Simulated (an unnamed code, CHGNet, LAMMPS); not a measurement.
Ladder of methods for the lattice parameter a of A-type hexagonal La2O3

Reference value: 3.934 Å (measured, 300 K, not corrected to a static lattice, our sources range from 3.934 to 3.940; as tabulated in Santana et al. (2016), arXiv:1608.06321).

| level (code) | value (Å) | difference (%) |
|---|---|---|
| ionic model grimes2000 (shell model, LAMMPS) | 3.908 | -0.66 |
| CHGNet 0.3.0 | 3.922 | -0.31 |
| LDA (unnamed code) | 3.883 | -1.30 |
| PBE (unnamed code) | 3.941 | +0.18 |
| PBE+SOC (unnamed code) | 3.940 | +0.15 |
| PBEsol (unnamed code) | 3.906 | -0.71 |
| PBE-D3(BJ) (unnamed code) | 3.923 | -0.28 |
| PBE-D4 (unnamed code) | 3.920 | -0.36 |
| rVV10 (unnamed code) | 3.960 | +0.66 |
| r²SCAN (unnamed code) | 3.935 | +0.03 |
| r²SCAN+SOC (unnamed code) | 3.935 | +0.03 |
| HSE06 (unnamed code) | 3.919 | -0.38 |

The reference is not for a static lattice or low temperature, so close values are not ranked against it.

The measured value isn't corrected to a static lattice, so vibrations enter the comparison.  Cutoffs and k meshes differ between the levels. The unnamed code's density-functional and Hartree–Fock values are scalar-relativistic unless marked +SOC, with PAW data made under PBE.

Empirical potentials (ionic model grimes2000) are fitted to chosen data: where that held the value shown, agreement is built in, and what lay outside the fit can be far off. Machine-learned potentials (CHGNet 0.3.0) are trained on DFT data: a solid inside that data is no test of them.

Differences are worked out from the printed values.

The unnamed code is an electronic-structure program.
